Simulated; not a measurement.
# SiH4 (singlet): the correlation ladder at distance H1–H2 along a hydrogen transfer = 0.745 Å, 6-31G, part 2 of 2

Gaussian basis; 6-31G, core rule «outside noble gas», up to 5 orbitals frozen. The steps go on from the part before.

## 13. CASSCF and NEVPT2, 2 electrons in 2 orbitals

in.yaml reads:

```yaml
crystal:
  periodic: [false, false, false]
  atoms:
    - {symbol: H, position_ang: [-2.717925, 0.054876, 0.000000]}
    - {symbol: H, position_ang: [-1.972925, 0.054876, 0.000000]}
    - {symbol: Si, position_ang: [0.116075, 0.054876, 0.000000]}
    - {symbol: H, position_ang: [0.728255, -0.819409, 1.090012]}
    - {symbol: H, position_ang: [0.728255, -0.819409, -1.090012]}
basis:
  gaussian: {orbitals: 6-31G}
correlation: {method: sc_nevpt2, electrons: outside_noble_gas, active_space: {window: {electrons: 2, orbitals: 2}}}
```

Launch:

```
dft run in.yaml --threads 1 --pin off --events-out ev --progress --plain --max-ram 2393MiB
```

What it wrote (excerpt; [...] marks lines left out):

```text
Functional definition: HF
  name "HF"
  cite "Fock, Z. Phys. 61, 126 (1930) doi:10.1007/BF01340294"
  parent pbe
[...]
268 factors; integrals over basis functions are off by at most 9.3e-4 eV
[...]
mean field -7920.66540648 eV, -291.0790848684 hartree, gradient 2.3e-6 eV, S^2 0.000000; 0 other end points of the search recorded, 0 dependent functions left out; unrestricted orbitals would lower it
reference -7920.66540648 eV, -291.0790848684 hartree; 9, 9 occupied and 12, 12 virtual orbitals, 268 factors
state -7921.10292221 eV, -291.0951632750 hartree
state -7921.10292221 eV, -291.0951632750 hartree; corrected -7922.50741075 eV, -291.1467772768 hartree
state -7920.96985893 eV, -291.0902732894 hartree
state -7920.96985893 eV, -291.0902732894 hartree; corrected -7922.47519368 eV, -291.1455933213 hartree
state -7921.10292221 eV, -291.0951632750 hartree; corrected -7922.50741075 eV, -291.1467772768 hartree
Total energy: -7922.50741075 eV, -291.1467772768 hartree
```

Run time: 0.27 s. Hardware: 1 thread of Arm Neoverse V1, shared host.

From the report: 4 determinants; active occupations 1.97, 0.03.

## 14. CASSCF and MRCISD+Q, 8 electrons in 8 orbitals

in.yaml, as its differences from that of step 13:

```diff
@@ -10,2 +10,2 @@
   gaussian: {orbitals: 6-31G}
-correlation: {method: sc_nevpt2, electrons: outside_noble_gas, active_space: {window: {electrons: 2, orbitals: 2}}}
+correlation: {method: fic_mrcisd_q, electrons: outside_noble_gas, active_space: {window: {electrons: 8, orbitals: 8}, shells: [{species: H, l: s, shell: 1}, {species: Si, l: s, shell: 3}, {species: Si, l: p, shell: 3}]}}
```

The command is unchanged.

What it wrote (excerpt; [...] marks lines left out):

```text
Functional definition: HF
  name "HF"
  cite "Fock, Z. Phys. 61, 126 (1930) doi:10.1007/BF01340294"
  parent pbe
[...]
446 factors; integrals over basis functions are off by at most 9.9e-8 eV
[...]
mean field -7920.66543536 eV, -291.0790859297 hartree, gradient 1.0e-6 eV, S^2 0.000000; 0 other end points of the search recorded, 0 dependent functions left out; unrestricted orbitals would lower it
reference -7920.66543536 eV, -291.0790859297 hartree; 9, 9 occupied and 12, 12 virtual orbitals, 446 factors
state -7922.48257953 eV, -291.1458647461 hartree
contracted CI cycle   1: correlation 0.00000000 eV, 0.0000000000 hartree, residual 5.56e0 eV
contracted CI cycle   2: correlation -0.62309594 eV, -0.0228983536 hartree, residual 1.52e0 eV
contracted CI cycle   3: correlation -0.66365733 eV, -0.0243889569 hartree, residual 3.46e-1 eV
contracted CI cycle   4: correlation -0.66582719 eV, -0.0244686978 hartree, residual 9.52e-2 eV
contracted CI cycle   5: correlation -0.66600648 eV, -0.0244752866 hartree, residual 2.44e-2 eV
contracted CI cycle   6: correlation -0.66601854 eV, -0.0244757300 hartree, residual 6.85e-3 eV
contracted CI cycle   7: correlation -0.66601943 eV, -0.0244757627 hartree, residual 1.96e-3 eV
contracted CI cycle   8: correlation -0.66601950 eV, -0.0244757653 hartree, residual 6.21e-4 eV
state -7922.48257953 eV, -291.1458647461 hartree; corrected -7923.15951637 eV, -291.1707417163 hartree
Total energy: -7923.15951637 eV, -291.1707417163 hartree
Checks for a lower state left out: starts, orbital_swaps
```

Wall time 2.9 s (1 thread of Arm Neoverse V1, shared host).

From the report: 2,500 determinants; active occupations 1.98, 1.98, 1.97, 1.94, 0.05, 0.03, 0.03, 0.02.

## 15. CASSCF and NEVPT2, 8 electrons in 8 orbitals

in.yaml, as its differences from that of step 14:

```diff
@@ -10,2 +10,2 @@
   gaussian: {orbitals: 6-31G}
-correlation: {method: fic_mrcisd_q, electrons: outside_noble_gas, active_space: {window: {electrons: 8, orbitals: 8}, shells: [{species: H, l: s, shell: 1}, {species: Si, l: s, shell: 3}, {species: Si, l: p, shell: 3}]}}
+correlation: {method: sc_nevpt2, electrons: outside_noble_gas, active_space: {window: {electrons: 8, orbitals: 8}, shells: [{species: H, l: s, shell: 1}, {species: Si, l: s, shell: 3}, {species: Si, l: p, shell: 3}]}}
```

The command is unchanged.

What it wrote:

```text
Functional definition: HF
  name "HF"
  cite "Fock, Z. Phys. 61, 126 (1930) doi:10.1007/BF01340294"
  parent pbe
  exchange = exact_x
  correlation = 0
446 factors; integrals over basis functions are off by at most 9.9e-8 eV
mean field evaluation 1: about -7920.3279 eV, gradient 7.4e0 eV
mean field evaluation 2: about -7920.3275 eV, gradient 7.4e0 eV
mean field evaluation 4: about -7920.6644 eV, gradient 3.2e-1 eV
mean field evaluation 8: about -7920.6654 eV, gradient 1.1e-6 eV
mean field -7920.66543536 eV, -291.0790859297 hartree, gradient 1.0e-6 eV, S^2 0.000000; 0 other end points of the search recorded, 0 dependent functions left out; unrestricted orbitals would lower it
reference -7920.66543536 eV, -291.0790859297 hartree; 9, 9 occupied and 12, 12 virtual orbitals, 446 factors
state -7922.48257953 eV, -291.1458647461 hartree
state -7922.48257953 eV, -291.1458647461 hartree; corrected -7922.95333980 eV, -291.1631648668 hartree
Total energy: -7922.95333980 eV, -291.1631648668 hartree
Checks for a lower state left out: starts, orbital_swaps
```

Run time: 2.2 s. Hardware: 1 thread of Arm Neoverse V1, shared host.

From the report: 2,500 determinants; active occupations 1.98, 1.98, 1.97, 1.94, 0.05, 0.03, 0.03, 0.02.

## 16. Full CI

in.yaml, as its differences from that of step 15:

```diff
@@ -10,2 +10,2 @@
   gaussian: {orbitals: 6-31G}
-correlation: {method: sc_nevpt2, electrons: outside_noble_gas, active_space: {window: {electrons: 8, orbitals: 8}, shells: [{species: H, l: s, shell: 1}, {species: Si, l: s, shell: 3}, {species: Si, l: p, shell: 3}]}}
+correlation: {method: fci, electrons: outside_noble_gas}
```

Same command.

What it wrote:

```text
Functional definition: HF
  name "HF"
  cite "Fock, Z. Phys. 61, 126 (1930) doi:10.1007/BF01340294"
  parent pbe
  exchange = exact_x
  correlation = 0
446 factors; integrals over basis functions are off by at most 9.9e-8 eV
mean field evaluation 1: about -7920.3279 eV, gradient 7.4e0 eV
mean field evaluation 2: about -7920.3275 eV, gradient 7.4e0 eV
mean field evaluation 4: about -7920.6644 eV, gradient 3.2e-1 eV
mean field evaluation 8: about -7920.6654 eV, gradient 1.1e-6 eV
mean field -7920.66543536 eV, -291.0790859297 hartree, gradient 1.0e-6 eV, S^2 0.000000; 0 other end points of the search recorded, 0 dependent functions left out; unrestricted orbitals would lower it
mean field evaluation 16: about -7920.7032 eV, gradient 8.1e-2 eV
5 core orbitals not correlated: weight in the atoms' cores, before any rotation towards them, 1.000 or more for the frozen orbitals, at most 0.000 for the correlated occupied ones
reference -7920.66543536 eV, -291.0790859297 hartree; 4, 4 occupied and 12, 12 virtual orbitals, 446 factors
state -7923.17365117 eV, -291.1712611605 hartree
Total energy: -7923.17365117 eV, -291.1712611605 hartree
```

It took 4.6 s on 1 thread of Arm Neoverse V1, shared host.

From the report: 1,656,848 determinants, symmetry A'.

## 17. Natural occupations

Natural occupations of the FCI state about the gap (report; correlated orbitals 1 to 10): 1.975, 1.971, 1.961, 1.923, 0.056, 0.040, 0.028, 0.021, 0.008, 0.005. The count of effectively unpaired electrons, Σ n²(2 − n)², is 0.06; a single determinant of this spin has 0.

## 18. All levels against the top one

The yardstick is full CI for this spin, exact in this basis with these frozen cores. Rows without a time come out of other runs: HF, MP2 and CCSD of CCSD(T), CCSDT of CCSDT(Q), CASSCF and MRCISD of the multireference runs. The times of RCCSD(T) include forces.

Differences are taken before rounding.

```csv
method,energy from the lowest RHF (kJ/mol),from FCI (kJ/mol),time
RHF,0.0,+242.0,
UHF,-3.7,+238.3,0.15 s
RMP2,-167.9,+74.1,
CISD,-227.4,+14.6,0.33 s
RCCSD,-238.9,+3.1,
RCCSD(T),-241.0,+1.0,0.27 s
BCCD(T),-241.0,+1.0,0.24 s
RCCSDT,-241.8,+0.2,
CISDTQ,-241.6,+0.4,0.72 s
RCCSDT(Q),-241.9,+0.1,0.54 s
RCCSDTQ,-242.0,0.0,3 s
CASSCF pair,-42.2,+199.8,
NEVPT2 pair,-177.7,+64.3,0.27 s
MRCISD pair,-232.1,+9.9,
MRCISD+Q pair,-244.1,-2.1,0.42 s
CASSCF valence,-175.3,+66.7,
NEVPT2 valence,-220.8,+21.3,2.2 s
MRCISD valence,-239.6,+2.4,
MRCISD+Q valence,-240.6,+1.4,2.9 s
FCI,-242.0,0,4.6 s
```

Among the levels timed on like hardware and quicker than the yardstick, those that no quicker one beats, quickest first: UHF (0.15 s, +238.3 kJ/mol); BCCD(T) (0.24 s, +1.0 kJ/mol); RCCSDT(Q) (0.54 s, +0.1 kJ/mol); RCCSDTQ (3 s, 0.0 kJ/mol). Runs this short are mostly start-up, so their order is noise.

Not comparable, so not listed: CCSD(T) on UHF; CCSDT(Q) on UHF; CCSDTQ on UHF (they don't share determinant, frozen orbitals or solution with the rows shown, or repeat one).

## 19. What came out

The summary covers parts 1 to 2.

```
                         quantity                                                                                                          value
         FCI below the RHF energy                                                                                                     -2.5082 eV
                    RMP2 from FCI                                                                                                   +74.1 kJ/mol
                   RCCSD from FCI                                                                                                    +3.1 kJ/mol
                RCCSD(T) from FCI                                                                                                    +1.0 kJ/mol
               RCCSDT(Q) from FCI                                                                                                    +0.1 kJ/mol
             NEVPT2 pair from FCI                                                                                                   +64.3 kJ/mol
           MRCISD+Q pair from FCI                                                                                                    -2.1 kJ/mol
          NEVPT2 valence from FCI                                                                                                   +21.3 kJ/mol
levels within 1 kcal/mol (43 meV)  RCCSD, RCCSD(T), BCCD(T), RCCSDT, CISDTQ, RCCSDT(Q), RCCSDTQ, MRCISD+Q pair, MRCISD valence, MRCISD+Q valence
                    T1 diagnostic                                                                                                          0.010
   effectively unpaired electrons                                                                                                           0.06
```

In words: RCCSD(T) lands +1.0 kJ/mol from the yardstick (0.4 % of the correlation energy). One determinant dominates. Of the multireference levels listed MRCISD+Q valence comes nearest in total energy (+1.4 kJ/mol), which doesn't show that its space is the better one. These misses are within one basis, not against nature.
